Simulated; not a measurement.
**Question.** BaSnO₃ (cubic perovskite, space group No. 221) is relaxed with PBE (plane waves, PAW). What lattice parameters of the conventional cell result?

**Answer.** a = 4.176 Å.

**Question.** Is it a metal or does it have a gap at this level?

**Answer.** A gap of 0.48 eV, indirect.

Measured, for comparison: gap (eV) 2.95 [indirect, from the absorption edge of a single crystal; temperature not stated; as given in Hyung Joon Kim, Useong Kim, Tai Hoon Kim et al., Physical Review B (2012), arXiv:1207.0764] against 0.48 (no spin–orbit coupling); a (Å) 4.116 [temperature not stated; as given in Woong-Jhae Lee, Hyung Joon Kim, Jeonghun Kang et al., Annual Review of Materials Research (2017), arXiv:1707.09778] against 4.176. The calculation is for a static lattice.

Space group Pm-3m (cubic perovskite). The PBE relaxation kept the symmetry of its start. Scalar-relativistic: spin–orbit coupling is off unless named, which matters more the heavier the elements.

Potentials: the later of the program's two PAW sets.
